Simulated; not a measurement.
Rock-salt BaO, treated with r²SCAN+SOC (plane waves, PAW).

Settings: plane-wave cutoff 560 eV, 10×10×10 k mesh, Fermi–Dirac smearing 0.01 eV, PAW data made under PBE.

Results at a series of volumes:

```json
[
 {"V (Å³/atom)": "20.017", "E − E_lowest (meV/atom)": "20.33", "P (GPa)": "5.40"},
 {"V (Å³/atom)": "20.443", "E − E_lowest (meV/atom)": "8.69", "P (GPa)": "3.40"},
 {"V (Å³/atom)": "20.869", "E − E_lowest (meV/atom)": "2.09", "P (GPa)": "1.60"},
 {"V (Å³/atom)": "21.295", "E − E_lowest (meV/atom)": "0.00", "P (GPa)": "0.00"},
 {"V (Å³/atom)": "21.721", "E − E_lowest (meV/atom)": "1.94", "P (GPa)": "-1.44"},
 {"V (Å³/atom)": "22.147", "E − E_lowest (meV/atom)": "7.49", "P (GPa)": "-2.72"},
 {"V (Å³/atom)": "22.572", "E − E_lowest (meV/atom)": "16.28", "P (GPa)": "-3.87"}
]
```

Estimate the bulk modulus from the pressures at 20.869 and 21.721 Å³/atom, and compare it with a fit to all energies.

B = −V dP/dV. Between V = 20.869 and 21.721 Å³/atom, dP/dV = (-1.44 − (1.60))/(21.721 − 20.869) = -3.57 GPa per Å³/atom; at the midpoint 21.295 Å³/atom this gives B ≈ 76.0 GPa. The third-order Birch–Murnaghan fit gives V0 = 21.295 Å³/atom, B0 = 75.8 GPa, B′ = 4.6, which lies within 1 % of that estimate.

Measured, for comparison: bulk modulus 74.1 GPa, equilibrium volume per atom 21.25 Å³/atom (300 K, no zero-point or thermal correction; as tabulated in Santana et al. (2016), arXiv:1608.06321). Computed (rounded) less measured: bulk modulus +2 %, equilibrium volume per atom +0.2 %. A static lattice is as a rule a little smaller and stiffer than an uncorrected measurement, which narrows the difference in the bulk modulus and would widen misses of the other sign.

The computed numbers hold no vibrational or temperature effects.
